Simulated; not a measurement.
# AlSi (doublet): one geometry, many settings at distance Si1–Al2 = 4.547 Å

Aim: run AlSi (doublet) at one geometry under a spread of methods and options, and see what each costs and gives.

The runs use an electronic-structure code, Gaussian basis; the settings change from run to run.

30 further runs of the same task are left out: 6 for a known fault of the program, 17 that didn't finish, 7 set aside as unsound or not needed.

**1. The system**

The geometry derives from a PBE0/def2-TZVP stationary point (not a proven minimum). One bond is set to the value named and the two fragments are kept rigid.

2 atoms, charge 0, spin multiplicity 2.

Atoms are counted from 1 here; the program's logs count them from 0.

No contacts short enough for the rule that draws bonds.

**2. CASCI(3,8)/def2-SVP**

Input file in.yaml:

```yaml
crystal:
  periodic: [false, false, false]
  atoms:
    - {symbol: Si, position_ang: [0.000000, 0.000000, 0.000000]}
    - {symbol: Al, position_ang: [0.000000, 0.000000, 4.547000]}
basis:
  gaussian: {orbitals: def2-SVP}
magnetization: {spin_polarized: false, initial_magnetization: 1}
correlation: {active_space: {window: {electrons: 3, orbitals: 8}, fixed_orbitals: true}}
```

On the command line:

```console
dft run in.yaml --threads 1 --pin off --events-out ev --progress --plain --max-ram 2393MiB
```

The program printed:

```text
Functional definition: HF
  name "HF"
  cite "Fock, Z. Phys. 61, 126 (1930) doi:10.1007/BF01340294"
  parent pbe
  exchange = exact_x
  correlation = 0
326 factors; integrals over basis functions are off by at most 1.8e-4 eV
mean field evaluation 1: about -14433.9320 eV, gradient 8.3e0 eV
mean field evaluation 2: about -14433.9344 eV, gradient 8.3e0 eV
mean field evaluation 4: about -14433.4131 eV, gradient 1.2e1 eV
mean field evaluation 8: about -14435.1170 eV, gradient 1.8e-1 eV
mean field evaluation 16: about -14435.1198 eV, gradient 2.1e-6 eV
mean field evaluation 32: about -14432.6514 eV, gradient 1.1e1 eV
mean field evaluation 64: about -14435.1232 eV, gradient 1.4e-6 eV
mean field evaluation 96: about -14435.1153 eV, gradient 5.6e-1 eV
mean field evaluation 128: about -14434.8369 eV, gradient 1.7e-1 eV
mean field evaluation 160: about -14435.1139 eV, gradient 2.3e-1 eV
mean field evaluation 192: about -14434.4339 eV, gradient 3.9e0 eV
mean field evaluation 224: about -14435.0992 eV, gradient 1.1e0 eV
mean field evaluation 256: about -14435.1226 eV, gradient 6.5e-2 eV
mean field evaluation 288: about -14433.9498 eV, gradient 4.1e0 eV
mean field -14435.14946510 eV, -530.4819583466 hartree, gradient 2.5e-6 eV, S^2 0.750000; 16 other end points of the search recorded, 0 dependent functions left out
reference -14435.14946510 eV, -530.4819583466 hartree; 14, 13 occupied and 22, 23 virtual orbitals, 326 factors
state -14436.56016502 eV, -530.5338006124 hartree
Total energy: -14436.56016502 eV, -530.5338006124 hartree
```

Wall time 2.5 s (1 thread of Arm Neoverse N1, shared host).

From the report: 56 determinants; active occupations 1.44, 1.00, 0.54, 0.02, 0.01, 0.00, 0.00, 0.00.

**3. CCSDT(Q)/B on UHF/6-31G**

Input file in.yaml:

```yaml
crystal:
  periodic: [false, false, false]
  atoms:
    - {symbol: Si, position_ang: [0.000000, 0.000000, 0.000000]}
    - {symbol: Al, position_ang: [0.000000, 0.000000, 4.547000]}
basis:
  gaussian: {orbitals: 6-31G}
magnetization: {spin_polarized: true, initial_magnetization: 1}
hamiltonian: {pseudopotentials: {relativity: none}}
correlation: {method: ccsdt_q_b, electrons: outside_noble_gas}
```

The command is unchanged.

The program printed:

```text
Functional definition: HF
  name "HF"
  cite "Fock, Z. Phys. 61, 126 (1930) doi:10.1007/BF01340294"
  parent pbe
  exchange = exact_x
  correlation = 0
483 factors; integrals over basis functions are off by at most 1.2e-7 eV
mean field evaluation 1: about -14438.0824 eV, gradient 5.6e0 eV
mean field evaluation 2: about -14438.0827 eV, gradient 5.6e0 eV
mean field evaluation 4: about -14439.2963 eV, gradient 1.9e0 eV
mean field evaluation 8: about -14439.1305 eV, gradient 9.1e-2 eV
mean field evaluation 16: about -14440.6052 eV, gradient 1.8e-6 eV
mean field evaluation 32: about -14440.6932 eV, gradient 3.7e-2 eV
mean field evaluation 64: about -14440.6479 eV, gradient 6.8e-1 eV
mean field evaluation 96: about -14439.1300 eV, gradient 1.1e-3 eV
mean field evaluation 128: about -14440.6052 eV, gradient 2.8e-6 eV
mean field evaluation 160: about -14440.6358 eV, gradient 6.8e-2 eV
mean field evaluation 192: about -14440.5909 eV, gradient 9.7e-2 eV
mean field evaluation 224: about -14440.6788 eV, gradient 3.7e-1 eV
mean field evaluation 256: about -14440.5891 eV, gradient 1.4e-3 eV
mean field evaluation 288: about -14440.5855 eV, gradient 3.9e-1 eV
mean field evaluation 320: about -14440.6168 eV, gradient 3.5e-2 eV
mean field evaluation 352: about -14440.6052 eV, gradient 8.4e-7 eV
mean field evaluation 384: about -14440.6338 eV, gradient 5.4e-2 eV
mean field evaluation 416: about -14440.1139 eV, gradient 2.2e-3 eV
mean field evaluation 448: about -14440.1007 eV, gradient 3.3e-2 eV
mean field evaluation 480: about -14440.0444 eV, gradient 1.2e-3 eV
mean field evaluation 512: about -14440.1727 eV, gradient 1.9e-1 eV
mean field evaluation 544: about -14439.0972 eV, gradient 2.3e-3 eV
mean field evaluation 576: about -14438.9955 eV, gradient 1.2e-2 eV
mean field evaluation 608: about -14438.8075 eV, gradient 1.4e-3 eV
mean field evaluation 640: about -14438.1174 eV, gradient 2.8e0 eV
mean field evaluation 672: about -14440.5891 eV, gradient 1.1e-3 eV
mean field evaluation 704: about -14440.6341 eV, gradient 1.3e-1 eV
mean field evaluation 736: about -14440.6166 eV, gradient 1.3e-3 eV
mean field evaluation 768: about -14440.0444 eV, gradient 7.1e-3 eV
mean field evaluation 800: about -14439.9231 eV, gradient 3.1e-1 eV
mean field evaluation 832: about -14440.0951 eV, gradient 8.6e-2 eV
mean field evaluation 864: about -14440.0730 eV, gradient 1.6e-1 eV
mean field evaluation 896: about -14440.1009 eV, gradient 1.8e-3 eV
mean field evaluation 928: about -14440.1787 eV, gradient 1.7e-1 eV
mean field evaluation 960: about -14440.5498 eV, gradient 1.4e0 eV
mean field evaluation 992: about -14440.6341 eV, gradient 2.7e-4 eV
mean field evaluation 1024: about -14440.5891 eV, gradient 2.0e-2 eV
mean field evaluation 1056: about -14440.1009 eV, gradient 1.9e-3 eV
mean field evaluation 1088: about -14440.1800 eV, gradient 1.1e-1 eV
mean field evaluation 1120: about -14440.0953 eV, gradient 3.1e-3 eV
mean field evaluation 1152: about -14440.0739 eV, gradient 9.9e-3 eV
mean field evaluation 1184: about -14440.1139 eV, gradient 1.8e-2 eV
mean field evaluation 1216: about -14440.0368 eV, gradient 2.3e-1 eV
mean field evaluation 1248: about -14439.9220 eV, gradient 7.4e-3 eV
mean field evaluation 1280: about -14438.8073 eV, gradient 6.3e-2 eV
mean field evaluation 1312: about -14440.5891 eV, gradient 2.8e-3 eV
mean field evaluation 1344: about -14440.0348 eV, gradient 1.2e-3 eV
mean field evaluation 1376: about -14440.0443 eV, gradient 4.7e-2 eV
mean field evaluation 1408: about -14439.9220 eV, gradient 6.2e-4 eV
mean field evaluation 1440: about -14440.0444 eV, gradient 3.7e-3 eV
mean field evaluation 1472: about -14440.0839 eV, gradient 5.6e-1 eV
mean field evaluation 1504: about -14440.0739 eV, gradient 1.4e-2 eV
mean field evaluation 1536: about -14438.9955 eV, gradient 1.7e-2 eV
mean field evaluation 1568: about -14439.1214 eV, gradient 2.9e-2 eV
mean field evaluation 1600: about -14438.9479 eV, gradient 1.3e-2 eV
mean field evaluation 1632: about -14440.6166 eV, gradient 5.2e-4 eV
mean field evaluation 1664: about -14440.5891 eV, gradient 2.6e-3 eV
mean field evaluation 1696: about -14440.6051 eV, gradient 5.9e-2 eV
mean field evaluation 1728: about -14440.0400 eV, gradient 6.1e-1 eV
mean field evaluation 1760: about -14440.1808 eV, gradient 1.1e-3 eV
mean field evaluation 1792: about -14440.0937 eV, gradient 2.3e-1 eV
mean field evaluation 1824: about -14440.0953 eV, gradient 3.8e-3 eV
mean field evaluation 1856: about -14439.9219 eV, gradient 4.3e-2 eV
mean field evaluation 1888: about -14439.0969 eV, gradient 5.2e-2 eV
mean field evaluation 1920: about -14438.9955 eV, gradient 7.9e-4 eV
mean field evaluation 1952: about -14437.2966 eV, gradient 3.4e0 eV
mean field evaluation 1984: about -14440.6341 eV, gradient 1.3e-2 eV
mean field evaluation 2016: about -14440.5891 eV, gradient 4.9e-4 eV
mean field evaluation 2048: about -14437.4270 eV, gradient 6.5e0 eV
mean field evaluation 2080: about -14439.9875 eV, gradient 2.6e0 eV
mean field evaluation 2112: about -14440.0733 eV, gradient 6.2e-2 eV
mean field evaluation 2144: about -14439.9651 eV, gradient 2.2e0 eV
mean field evaluation 2176: about -14439.9220 eV, gradient 3.3e-3 eV
mean field evaluation 2208: about -14440.5869 eV, gradient 3.2e-2 eV
mean field evaluation 2240: about -14437.8739 eV, gradient 2.7e-2 eV
mean field -14440.69330424 eV, -530.6856906772 hartree, gradient 2.4e-8 eV, S^2 1.752219; 44 other end points of the search recorded, 0 dependent functions left out
determinant -14440.69330424 eV, -530.6856906772 hartree, with singles and doubles -14442.17422546 eV, -530.7401135282 hartree
determinant -14440.63406497 eV, -530.6835136742 hartree, with singles and doubles -14442.09055149 eV, -530.7370385666 hartree
determinant -14440.61661565 eV, -530.6828724238 hartree, with singles and doubles -14442.07103662 eV, -530.7363214085 hartree
determinant -14440.60524847 eV, -530.6824546877 hartree, with singles and doubles -14442.09599045 eV, -530.7372384448 hartree
determinant -14440.58911147 eV, -530.6818616635 hartree, with singles and doubles -14442.04028733 eV, -530.7351913928 hartree
determinant -14440.18083189 eV, -530.6668576659 hartree, with singles and doubles -14441.98589750 eV, -530.7331926034 hartree
determinant -14440.11390635 eV, -530.6643981977 hartree, with singles and doubles -14441.96934926 eV, -530.7325844670 hartree
determinant -14440.10085111 eV, -530.6639184264 hartree, with singles and doubles -14441.95855066 eV, -530.7321876258 hartree
determinant -14440.09533205 eV, -530.6637156045 hartree, with singles and doubles -14441.89099479 eV, -530.7297049933 hartree
determinant -14440.09079738 eV, -530.6635489587 hartree, with singles and doubles -14441.88950487 eV, -530.7296502398 hartree
determinant -14440.07390635 eV, -530.6629282248 hartree, with singles and doubles -14441.90580872 eV, -530.7302493950 hartree
determinant -14440.04440862 eV, -530.6618442033 hartree, with singles and doubles -14441.91580216 eV, -530.7306166471 hartree
determinant -14440.03476174 eV, -530.6614896869 hartree, with singles and doubles -14441.93884480 eV, -530.7314634488 hartree
determinant -14439.92196947 eV, -530.6573446472 hartree, with singles and doubles -14441.82471399 eV, -530.7272692186 hartree
determinant -14439.12147736 eV, -530.6279271049 hartree, with singles and doubles -14441.05999009 eV, -530.6991661337 hartree
determinant -14439.09720728 eV, -530.6270351961 hartree, with singles and doubles -14441.00557817 eV, -530.6971665326 hartree
determinant -14438.99554088 eV, -530.6232990246 hartree, with singles and doubles -14440.93699084 eV, -530.6946459946 hartree
determinant -14438.94791533 eV, -530.6215488180 hartree, with singles and doubles -14440.88952977 eV, -530.6929018326 hartree
determinant -14438.80749560 eV, -530.6163884882 hartree, with singles and doubles -14440.78871979 eV, -530.6891971340 hartree
determinant -14437.90536940 eV, -530.5832359618 hartree, with singles and doubles -14440.11284977 eV, -530.6643593689 hartree
determinant -14437.87638681 eV, -530.5821708710 hartree, with singles and doubles -14440.74440071 eV, -530.6875684378 hartree
determinant -14440.69330424 eV, -530.6856906772 hartree, with singles and doubles -14442.18374890 eV, -530.7404635083 hartree
determinant -14440.63406497 eV, -530.6835136742 hartree, with singles and doubles -14442.09512916 eV, -530.7372067929 hartree
determinant -14440.61661565 eV, -530.6828724238 hartree, with singles and doubles -14442.07189383 eV, -530.7363529105 hartree
determinant -14440.60524847 eV, -530.6824546877 hartree, with singles and doubles -14442.12775235 eV, -530.7384056730 hartree
determinant -14440.58911147 eV, -530.6818616635 hartree, with singles and doubles -14442.04107638 eV, -530.7352203900 hartree
determinant -14440.18083189 eV, -530.6668576659 hartree, with singles and doubles -14442.12617097 eV, -530.7383475583 hartree
determinant -14440.11390635 eV, -530.6643981977 hartree, with singles and doubles -14442.00132614 eV, -530.7337595957 hartree
determinant -14440.10085111 eV, -530.6639184264 hartree, with singles and doubles -14442.00051687 eV, -530.7337298554 hartree
determinant -14440.09533205 eV, -530.6637156045 hartree, with singles and doubles -14441.96909642 eV, -530.7325751754 hartree
determinant -14440.09079738 eV, -530.6635489587 hartree, with singles and doubles -14442.03732835 eV, -530.7350826523 hartree
determinant -14440.07390635 eV, -530.6629282248 hartree, with singles and doubles -14441.96097558 eV, -530.7322767399 hartree
determinant -14440.04440862 eV, -530.6618442033 hartree, with singles and doubles -14441.94196944 eV, -530.7315782772 hartree
determinant -14440.03476174 eV, -530.6614896869 hartree, with singles and doubles -14441.93752350 eV, -530.7314148919 hartree
determinant -14439.92196947 eV, -530.6573446472 hartree, with singles and doubles -14441.92692572 eV, -530.7310254304 hartree
determinant -14439.12997950 eV, -530.6282395528 hartree, with singles and doubles -14442.01219080 eV, -530.7341588644 hartree
10 core orbitals not correlated: weight in the atoms' cores, before any rotation towards them, 1.000 or more for the frozen orbitals, at most 0.000 for the correlated occupied ones
[... 1 line left out ...]
second order -0.88506731 eV of doubles, -0.00000000 eV of singles
[... 97 lines left out ...]
perturbative correction -0.00385772 eV, -0.0001417686 hartree
the amplitudes ended above the screening CCSD energy; trying again from the screening CCSD amplitudes
[... 155 lines left out ...]
WARN: the amplitudes ended 0.045 eV above the screening CCSD of this reference; another start, from that CCSD's amplitudes, converged but did not end clearly lower
Total energy: -14442.14293667 eV, -530.7389636867 hartree
```

It took 28 s on 1 thread of Arm Neoverse N1, shared host.

From the report: ⟨S²⟩ of the determinant 1.752 (pure doublet: 0.75); correlation -1.4496 eV; T1 0.009; largest double amplitude 0.46. The determinant is far from a pure spin state, so its energy mixes those of several spin states (harmless only where they are near-degenerate, as at dissociation). 

**4. CCSDT/cc-pVDZ**

Input file in.yaml:

```yaml
crystal:
  periodic: [false, false, false]
  atoms:
    - {symbol: Si, position_ang: [0.000000, 0.000000, 0.000000]}
    - {symbol: Al, position_ang: [0.000000, 0.000000, 4.547000]}
basis:
  gaussian: {orbitals: cc-pVDZ}
magnetization: {spin_polarized: false, initial_magnetization: 1}
hamiltonian: {xc: {name: B3LYP}}
correlation: {method: ccsdt, electrons: valence, diis_vectors: 12}
scf: {lower_state_search: light}
```

The command is unchanged.

The program printed:

```text
Functional definition: B3LYP
  name "B3LYP"
  cite "Stephens, Devlin, Chabalowski & Frisch, J. Phys. Chem. 98, 11623 (1994) doi:10.1021/j100096a001"
  cite "Becke, Phys. Rev. A 38, 3098 (1988) doi:10.1103/PhysRevA.38.3098"
  cite "Lee, Yang & Parr, Phys. Rev. B 37, 785 (1988) doi:10.1103/PhysRevB.37.785"
  cite "Vosko, Wilk & Nusair, Can. J. Phys. 58, 1200 (1980) doi:10.1139/p80-159"
  parameter a0 = 0.2
  parameter ax = 0.72
  parameter ac = 0.81
  exchange = (1 - a0 - ax)*slater_x + ax*b88_x + a0*exact_x
  correlation = (1 - ac)*vwn_rpa_c + ac*lyp_c
640 factors; integrals over basis functions are off by at most 1.1e-7 eV
mean field evaluation 1: about -14467.6215 eV, gradient 1.3e1 eV
mean field evaluation 2: about -14467.6242 eV, gradient 1.3e1 eV
mean field evaluation 4: about -14458.4942 eV, gradient 3.1e1 eV
mean field evaluation 8: about -14470.0866 eV, gradient 5.1e-1 eV
mean field evaluation 16: about -14470.0929 eV, gradient 1.5e-3 eV
mean field evaluation 32: about -14469.9709 eV, gradient 2.3e0 eV
mean field evaluation 64: about -14469.3986 eV, gradient 3.0e-5 eV
mean field evaluation 96: about -14465.3928 eV, gradient 1.9e1 eV
mean field evaluation 128: about -14469.8097 eV, gradient 5.2e0 eV
mean field evaluation 160: about -14470.0920 eV, gradient 2.5e-1 eV
mean field -14470.09287953 eV, -531.7661051416 hartree, gradient 4.3e-7 eV, S^2 0.750000; 13 other end points of the search recorded, 0 dependent functions left out
mean field evaluation 192: about -14440.3082 eV, gradient 1.5e0 eV
mean field evaluation 224: about -14441.8118 eV, gradient 1.9e-2 eV
mean field evaluation 256: about -14441.7519 eV, gradient 7.9e-4 eV
unrestricted determinant -14441.81184365 eV, -530.7267962425 hartree, S^2 1.7793
10 core orbitals not correlated: weight in the atoms' cores, before any rotation towards them, 1.000 or more for the frozen orbitals, at most 0.000 for the correlated occupied ones
reference -14439.79626646 eV, -530.6527251469 hartree; 4, 3 occupied and 22, 23 virtual orbitals, 640 factors
second order -3.21645497 eV of doubles, -0.22941001 eV of singles
cycle   1  -3.73578846 eV  change   -8.6e-1 eV  update   1.3e-1
cycle   2  -4.16898698 eV  change   -4.3e-1 eV  update   9.3e-2
cycle   3  -4.40520530 eV  change   -2.4e-1 eV  update   7.2e-2
cycle   4  -4.55895592 eV  change   -1.5e-1 eV  update   5.8e-2
cycle   5  -4.97099557 eV  change   -4.1e-1 eV  update   4.8e-2
cycle   6  -4.94436573 eV  change    2.7e-2 eV  update   2.3e-2
cycle   7  -4.91717883 eV  change    2.7e-2 eV  update   2.1e-2
cycle   8  -5.06627285 eV  change   -1.5e-1 eV  update   1.6e-2
cycle   9  -4.99444264 eV  change    7.2e-2 eV  update   1.4e-2
cycle  10  -5.01557265 eV  change   -2.1e-2 eV  update   6.5e-3
cycle  11  -5.02313633 eV  change   -7.6e-3 eV  update   3.8e-3
cycle  12  -5.03809097 eV  change   -1.5e-2 eV  update   2.9e-3
cycle  13  -5.03591551 eV  change    2.2e-3 eV  update   3.2e-3
cycle  14  -5.03532554 eV  change    5.9e-4 eV  update   3.0e-3
cycle  15  -5.04130918 eV  change   -6.0e-3 eV  update   2.9e-3
cycle  16  -5.03342141 eV  change    7.9e-3 eV  update   3.2e-3
cycle  17  -5.04045823 eV  change   -7.0e-3 eV  update   2.5e-3
cycle  18  -5.03981364 eV  change    6.4e-4 eV  update   3.0e-3
cycle  19  -5.03125400 eV  change    8.6e-3 eV  update   2.3e-3
cycle  20  -5.02888116 eV  change    2.4e-3 eV  update   1.2e-3
cycle  21  -5.02762552 eV  change    1.3e-3 eV  update   7.6e-4
cycle  22  -5.02838204 eV  change   -7.6e-4 eV  update   6.1e-4
cycle  23  -5.02802002 eV  change    3.6e-4 eV  update   5.7e-4
cycle  24  -5.02920323 eV  change   -1.2e-3 eV  update   5.3e-4
cycle  25  -5.02897499 eV  change    2.3e-4 eV  update   5.0e-4
cycle  26  -5.02786662 eV  change    1.1e-3 eV  update   4.2e-4
cycle  27  -5.02857504 eV  change   -7.1e-4 eV  update   3.6e-4
cycle  28  -5.02865665 eV  change   -8.2e-5 eV  update   3.0e-4
cycle  29  -5.02865234 eV  change    4.3e-6 eV  update   2.5e-4
cycle  30  -5.02919414 eV  change   -5.4e-4 eV  update   2.2e-4
cycle  31  -5.02887151 eV  change    3.2e-4 eV  update   1.8e-4
cycle  32  -5.02876859 eV  change    1.0e-4 eV  update   9.9e-5
cycle  33  -5.02877365 eV  change   -5.1e-6 eV  update   7.4e-5
cycle  34  -5.02879925 eV  change   -2.6e-5 eV  update   6.1e-5
cycle  35  -5.02881275 eV  change   -1.3e-5 eV  update   4.6e-5
cycle  36  -5.02880629 eV  change    6.5e-6 eV  update   3.9e-5
cycle  37  -5.02877724 eV  change    2.9e-5 eV  update   3.1e-5
cycle  38  -5.02876625 eV  change    1.1e-5 eV  update   2.6e-5
cycle  39  -5.02877479 eV  change   -8.5e-6 eV  update   2.5e-5
cycle  40  -5.02878042 eV  change   -5.6e-6 eV  update   2.0e-5
cycle  41  -5.02878375 eV  change   -3.3e-6 eV  update   1.6e-5
cycle  42  -5.02879549 eV  change   -1.2e-5 eV  update   1.0e-5
cycle  43  -5.02879800 eV  change   -2.5e-6 eV  update   7.5e-6
cycle  44  -5.02879720 eV  change    8.0e-7 eV  update   6.2e-6
cycle  45  -5.02878982 eV  change    7.4e-6 eV  update   4.8e-6
cycle  46  -5.02878484 eV  change    5.0e-6 eV  update   4.2e-6
cycle  47  -5.02878298 eV  change    1.9e-6 eV  update   3.5e-6
cycle  48  -5.02878467 eV  change   -1.7e-6 eV  update   2.1e-6
cycle  49  -5.02878663 eV  change   -2.0e-6 eV  update   1.7e-6
cycle  50  -5.02878786 eV  change   -1.2e-6 eV  update   1.1e-6
cycle  51  -5.02878859 eV  change   -7.3e-7 eV  update   8.2e-7
cycle  52  -5.02878913 eV  change   -5.4e-7 eV  update   6.6e-7
cycle  53  -5.02878947 eV  change   -3.3e-7 eV  update   5.6e-7
cycle  54  -5.02878984 eV  change   -3.7e-7 eV  update   4.6e-7
cycle  55  -5.02879011 eV  change   -2.8e-7 eV  update   4.0e-7
cycle  56  -5.02879017 eV  change   -5.9e-8 eV  update   3.5e-7
WARN: these amplitudes may be one of several solutions (largest doubles amplitude 0.53, level shift 2.45 eV)
Total energy: -14444.82505663 eV, -530.8375297771 hartree
```

Wall time 22 s (1 thread of Arm Neoverse N1, shared host).

From the report: correlation -5.0288 eV; T1 0.086; largest double amplitude 0.53. The orbitals are Kohn-Sham ones, so correlation energy and T1 don't compare with those on Hartree-Fock orbitals. The report flags that the cluster equations may have other roots.

(Continued in part 2 of 2.)
